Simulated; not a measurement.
Cu$_{3}$Pt: computed property card

Cu$_{3}$Pt (Cu3Au type, Pm-3m), a = 3.6847 Å, b = 3.6847 Å, c = 3.6847 Å, α = 90.00°, β = 90.00°, γ = 90.00°.

Space group Pm-3m (No. 221), Cu3Au type; conventional cell a = b = c = 3.685 Å, α = β = γ = 90.00°.

Method: plane-wave PAW r²SCAN. The cell and atoms are relaxed at this level. Other levels are named where they apply.

### Cell and energy

- Volume per atom: 12.51 Å³
- Density: 12.80 g/cm³
- Formation energy from the elements (no fitted shifts): -0.16 eV/atom

### Electronic structure

- Electronic character: metallic (no gap)
- Density of states at the Fermi level: 0.51 states/eV per atom (mean over ±0.08 eV)

Measured values beside these (the calculation is for a static lattice, so differences also hold thermal and zero-point effects unless the basis says static lattice):

| quantity | measured | r²SCAN | basis and source |
|---|---|---|---|
| ΔH_f (eV/atom) | -0.11 | -0.16 | room temperature; 298 K; as given in Amanda Wang, Ryan Kingsbury, Matthew McDermott et al., Scientific Reports (2021), doi:10.1038/s41598-021-94550-5 |

The workflow started from a Materials Project entry (that database holds measured and hypothetical structures alike); the Crystallography Open Database files this formula in space group No. 221, but the cells were not matched. Whether it is the stable phase at ambient conditions was not checked. The cell was relaxed with r²SCAN under the symmetry of its start; its stability against distortions is not shown here. No spin polarisation was allowed. The references are the lowest solids computed at this level, not always the standard phases. Spin–orbit coupling is left out wherever it is not named.

Potentials: the later of the program's two PAW sets.
